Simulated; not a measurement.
For rock-salt KI, PBEsol+SOC (plane waves, PAW) gives:

| Item | Value |
|---|---|
| equilibrium lattice constant a | 7.009 Å |
| bulk modulus B0 | 12.1 GPa |
| band gap at the measured cell | 3.49 eV |

### Question
What does r²SCAN (plane waves, PAW) give for the same quantities?

### Answer

- lattice constant a: 7.092 Å (goes up by 1.2 %)
- bulk modulus: 12.4 GPa (goes up by 2.5 %)
- band gap at the measured cell: 4.61 eV (rises by 1.12 eV)

For comparison: bulk modulus 12.7 GPa (measured, 4 K, zero-point motion not removed; as tabulated in Doll and Stoll (1998), arXiv:cond-mat/9801031); band gap 6.1 eV (measured, temperature not stated, no zero-point or thermal correction, our sources range from 6.10 to 6.17; as tabulated in Aguado et al. (1998), arXiv:cond-mat/9809176).

Changes are worked out from the printed values.

Unless a cell is named, each level is at its own relaxed cell (PBEsol+SOC 43.05, r²SCAN 44.60 Å³/atom).

Spin–orbit coupling is included only where a level's name says +SOC; with heavier elements it mostly lowers gaps and can invert bands. Density-functional gaps are differences of (generalised) Kohn–Sham levels.

The program's density-functional and Hartree–Fock values are scalar-relativistic unless marked +SOC, with PAW data made under PBE.
